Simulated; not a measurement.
System: chalcopyrite AgAlSe2. Method: PBEsol (PAW).

Settings: plane-wave cutoff 520 eV, 8×8×8 k mesh, Fermi–Dirac smearing 0.01 eV, no spin polarisation, scalar-relativistic PAW data made under PBE.

Shape and atoms are relaxed at each volume.

The direct gap at Γ against volume; x = 100 ln(V/24.048 Å³). One gap is withheld.

```json
[
 {"V (Å³/atom)": "23.086", "x": "-4.08", "gap (eV)": "1.205"},
 {"V (Å³/atom)": "23.567", "x": "-2.02", "gap (eV)": "1.139"},
 {"V (Å³/atom)": "24.048", "x": "0.00", "gap (eV)": "1.075"},
 {"V (Å³/atom)": "24.529", "x": "1.98", "gap (eV)": "1.015"},
 {"V (Å³/atom)": "25.010", "x": "3.92", "gap (eV)": "?"}
]
```

**Question.** Fit a straight line to the rows shown, give the volume deformation potential and predict the withheld gap.

**Answer.** Means of the 4 rows: x̄ = -1.030, ȳ = 1.1085 eV. Σ(x − x̄)(y − ȳ) = -0.6405 and Σ(x − x̄)² = 20.404, so the slope is -0.0314 eV per unit of x, and dE_g/d ln V = -3.1 eV. At x = 3.92: 1.1085 + (-0.0314) × (3.92 − (-1.030)) = 0.953 eV. The run gives 0.959 eV, 0.006 eV above the line, as the curve bends the same way over all rows.

Measured, for comparison: band gap 2.55 eV (temperature not stated, no zero-point or thermal correction, direct or pseudo-direct at Γ; as tabulated in Ghosh et al. (2024), arXiv:2401.16805).

Spin–orbit coupling is not included.

The program is a first-principles code.
